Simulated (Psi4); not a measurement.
# PBE/6-311+G(d,p) run of CHCl3 (chloroform)

What is the vertical singlet–triplet gap of CHCl3 (chloroform) at PBE/6-311+G**? 

Program for the calculation: Psi4 1.11.

**Measured values to compare with.**

From NIST CCCBDB, for the gas: dipole moment 1.01 D.

How close the calculation comes is told below.

## Step 1: The molecule

CHCl3: 5 atoms, total charge 0, spin state singlet. SMILES: `ClC(Cl)Cl`. The shape is that of a PBE0-D4/def2-TZVP optimisation.

Bond lengths: Cl1–C2 1.759 Å, C2–Cl3 1.759 Å, C2–Cl4 1.759 Å, C2–H5 1.085 Å. Angles: Cl1–C2–Cl3 111.2°, Cl1–C2–Cl4 111.2°, Cl3–C2–Cl4 111.1°, Cl1–C2–H5 107.7°, Cl3–C2–H5 107.7°, Cl4–C2–H5 107.7°.

## Step 2: Energy and gradient at PBE/6-311+G(d,p)

Contents of input.json:

```json
{
 "schema_name": "qcschema_input",
 "schema_version": 1,
 "molecule": {
  "schema_name": "qcschema_molecule",
  "schema_version": 2,
  "symbols": ["Cl", "C", "Cl", "Cl", "H"],
  "geometry": [-1.2689133, 0.74304031, 2.9200426, 0.09467528, 0.1642361, -0.05569023, 2.33165748, -2.28932761, 0.10659945, -2.23458225, -0.48528167, -2.33670304, 1.07714389, 1.86733287, -0.63428657],
  "molecular_charge": 0,
  "molecular_multiplicity": 1,
  "fix_symmetry": "c1"
 },
 "driver": "gradient",
 "model": {
  "method": "pbe",
  "basis": "6-311+G**"
 },
 "keywords": {
  "puream": true,
  "e_convergence": 1e-09,
  "d_convergence": 1e-08,
  "scf_type": "pk",
  "dft_radial_points": 99,
  "dft_spherical_points": 590
 }
}
```

The run is started by

```console
$ psi4 --qcschema input.json -n 1 --memory 2200MB
```

stdout:

```text
[...]
  Running in c1 symmetry.
[...]
  Nuclear repulsion =  264.654464630443954
[...]
  Multiplicity = 1
[...]
  Nalpha       = 29
  Nbeta        = 29
[...]
    Number of basis functions: 118
[...]
   @RKS iter   1: -1418.58806654701425    1.91312e-01   4.72433e-03 DIIS/ADIIS
[...]
   @RKS iter  11: -1418.72716601406069   -2.27374e-13   5.99897e-09 DIIS
[...]
    Orbital Energies [Eh]
    ---------------------
    Doubly Occupied:
       1A   -100.718578     2A   -100.718565     3A   -100.718564
       4A    -10.066148     5A     -9.212679     6A     -9.212668
       7A     -9.212645     8A     -7.040338     9A     -7.040324
      10A     -7.040323    11A     -7.027607    12A     -7.027593
      13A     -7.027592    14A     -7.027471    15A     -7.027457
      16A     -7.027456    17A     -0.885483    18A     -0.781680
      19A     -0.781664    20A     -0.601277    21A     -0.475126
      22A     -0.448281    23A     -0.448274    24A     -0.323836
      25A     -0.323836    26A     -0.296675    27A     -0.296668
      28A     -0.292647    29A     -0.277340
[...]
  @RKS Final Energy: -1418.72716601406069
   => Energetics <=
    Nuclear Repulsion Energy =            264.6544646304439539
    One-Electron Energy =               -2484.4258970971131930
    Two-Electron Energy =                 890.9099895712909074
    DFT Exchange-Correlation Energy =     -89.8657231186820553
    Empirical Dispersion Energy =           0.0000000000000000
    VV10 Nonlocal Energy =                  0.0000000000000000
    Total Energy =                      -1418.7271660140606855
[...]
 Multipole Moments:
 ------------------------------------------------------------------------------------
     Multipole            Electronic (a.u.)      Nuclear  (a.u.)        Total (a.u.)
 ------------------------------------------------------------------------------------
 L = 1.  Multiply by 2.5417464519 to convert [e a0] to [Debye]
 Dipole X            :         -0.5738568            0.7874166            0.2135598
 Dipole Y            :         -0.9946791            1.3650882            0.3704090
 Dipole Z            :          0.3380108           -0.4636501           -0.1256393
 Magnitude           :                                                    0.4456410
[...]
  -Total Gradient:
     Atom            X                  Y                   Z
    ------   -----------------  -----------------  -----------------
       1        0.005402799867    -0.003961577697    -0.013025596207
       2       -0.001582553241    -0.002711414715     0.000948774278
       3       -0.010894009576     0.009765119153    -0.000282908904
       4        0.009770129533     0.001599137748     0.010775107930
       5       -0.002699905600    -0.004687549865     0.001585026381
[...]
```

The result, in JSON:

```text
{
 "driver": "gradient",
 "model": {
  "method": "pbe",
  "basis": "6-311+G**"
 },
 "success": true,
 "return_result": [0.005402799867320784, -0.00396157769653261, -0.0130255962065228, -0.0015825532409122767, -0.0027114147146995587, 0.0009487742778193538, -0.010894009576410735, 0.009765119152996798, -0.0002829089042577261, 0.009770129532537086, 0.0015991377479239559, 0.010775107930473482, -0.00269990560003297, -0.004687549864804713, 0.0015850263805100712],
 "properties": {
  "calcinfo_nbasis": 118,
  "calcinfo_nmo": 118,
  "calcinfo_nalpha": 29,
  "calcinfo_nbeta": 29,
  "calcinfo_natom": 5,
  "nuclear_repulsion_energy": 264.65446463044395,
  "return_energy": -1418.7271660140607,
  "return_gradient": [0.005402799867320784, -0.00396157769653261, -0.0130255962065228, -0.0015825532409122767, -0.0027114147146995587, 0.0009487742778193538, -0.010894009576410735, 0.009765119152996798, -0.0002829089042577261, 0.009770129532537086, 0.0015991377479239559, 0.010775107930473482, -0.00269990560003297, -0.004687549864804713, 0.0015850263805100712],
  "scf_one_electron_energy": -2484.425897097113,
  "scf_two_electron_energy": 890.9099895712909,
  "scf_xc_energy": -89.86572311868206,
  "scf_dipole_moment": [0.21355981691858172, 0.3704090417030519, -0.12563930181939575],
  "scf_total_energy": -1418.7271660140607,
  "scf_total_gradient": [0.005402799867320784, -0.00396157769653261, -0.0130255962065228, -0.0015825532409122767, -0.0027114147146995587, 0.0009487742778193538, -0.010894009576410735, 0.009765119152996798, -0.0002829089042577261, 0.009770129532537086, 0.0015991377479239559, 0.010775107930473482, -0.00269990560003297, -0.004687549864804713, 0.0015850263805100712],
  "scf_iterations": 11
 }
}
```

It took 18 s on 1 thread of AMD EPYC 9R45 (Zen 5), shared host; peak memory 0.68 GiB.

## Step 3: The triplet, same level

Contents of job.inp:

```
memory 2.2 GB

molecule geom {
  0 3
  Cl    -1.26891330     0.74304031     2.92004260
  C      0.09467528     0.16423610    -0.05569023
  Cl     2.33165748    -2.28932761     0.10659945
  Cl    -2.23458225    -0.48528167    -2.33670304
  H      1.07714389     1.86733287    -0.63428657
  units bohr
  symmetry c1
}

set {
  reference            uks
  puream               true
  e_convergence        1e-09
  d_convergence        1e-08
  scf_type             pk
  dft_radial_points    99
  dft_spherical_points 590
  maxiter              100
}

gradient('pbe/6-311+G**')
print_variables()
```

The run is started by

```console
$ psi4 job.inp job.out -n 1
```

job.out:

```text
[...]
  Running in c1 symmetry.
[...]
  Nuclear repulsion =  264.654464630443954
[...]
  Multiplicity = 3
[...]
  Nalpha       = 30
  Nbeta        = 28
[...]
    Number of basis functions: 118
[...]
   @UKS iter   1: -1418.31663864297616    4.62740e-01   5.71940e-03 DIIS/ADIIS
[...]
   @UKS iter  14: -1418.52573270091352   -6.59384e-12   5.54780e-09 DIIS
[...]
   @S^2 Observed:                2.001910336E+00
[...]
    Orbital Energies [Eh]
    ---------------------
    Alpha Occupied:
       1A   -100.743417     2A   -100.743417     3A   -100.743416
       4A    -10.004549     5A     -9.235158     6A     -9.235157
       7A     -9.235132     8A     -7.059125     9A     -7.059122
      10A     -7.059122    11A     -7.057600    12A     -7.057600
      13A     -7.057597    14A     -7.048558    15A     -7.048557
      16A     -7.048556    17A     -0.892375    18A     -0.800783
      19A     -0.800777    20A     -0.608182    21A     -0.473271
      22A     -0.456683    23A     -0.456677    24A     -0.352742
      25A     -0.352731    26A     -0.314520    27A     -0.313847
      28A     -0.313846    29A     -0.304444    30A     -0.083766
    Alpha Virtual:
[...]
  @UKS Final Energy: -1418.52573270091352
   => Energetics <=
    Nuclear Repulsion Energy =            264.6544646304439539
    One-Electron Energy =               -2483.5294000937897181
    Two-Electron Energy =                 890.1981233571799521
    DFT Exchange-Correlation Energy =     -89.8489205947480372
    Empirical Dispersion Energy =           0.0000000000000000
    VV10 Nonlocal Energy =                  0.0000000000000000
    Total Energy =                      -1418.5257327009135224
[...]
 Multipole Moments:
 ------------------------------------------------------------------------------------
     Multipole            Electronic (a.u.)      Nuclear  (a.u.)        Total (a.u.)
 ------------------------------------------------------------------------------------
 L = 1.  Multiply by 2.5417464519 to convert [e a0] to [Debye]
 Dipole X            :         -0.6268574            0.7874166            0.1605593
 Dipole Y            :         -1.0865594            1.3650882            0.2785288
 Dipole Z            :          0.3692099           -0.4636501           -0.0944403
 Magnitude           :                                                    0.3350769
[...]
  -Total Gradient:
     Atom            X                  Y                   Z
    ------   -----------------  -----------------  -----------------
       1        0.026604862637    -0.015651725870    -0.061279852266
       2       -0.017501073502    -0.030353632216     0.010294133534
       3       -0.048992912787     0.048028029628    -0.002221781649
       4        0.046895404003     0.010140677114     0.049086050773
       5       -0.007009382799    -0.012160220171     0.004121704925
[...]
```

It took 28 s on 1 thread of AMD EPYC 9R45 (Zen 5), shared host; peak memory 0.68 GiB.

## Step 4: Summary of results

Level: PBE/6-311+G**.

| quantity | value |
| --- | --- |
| singlet: total energy | -1418.72717 Eh |
| singlet: dipole moment | 1.13 D |
| singlet: HOMO energy | -7.55 eV |
| singlet: LUMO energy | -2.04 eV |
| singlet: HOMO–LUMO gap | 5.50 eV |
| singlet: largest force on an atom | 0.753 eV/Å |
| triplet: total energy | -1418.52573 Eh |
| triplet: dipole moment | 0.85 D |
| triplet: HOMO energy (highest over α and β) | -2.28 eV |
| triplet: ⟨S²⟩ | 2.002 |
| triplet: largest force on an atom | 3.530 eV/Å |
| vertical energy of the triplet above the singlet | 5.481 eV |

What this shows: At this shape the triplet lies 5.48 eV (126 kcal/mol) above the singlet. The largest force (singlet) is 0.75 eV/Å: the shape isn't a stationary point for this species at this level. At PBE/6-311+G**: Experiment gives 1.01 D for the dipole moment (NIST CCCBDB), so the computed value is 0.12 D (12 %) too high.
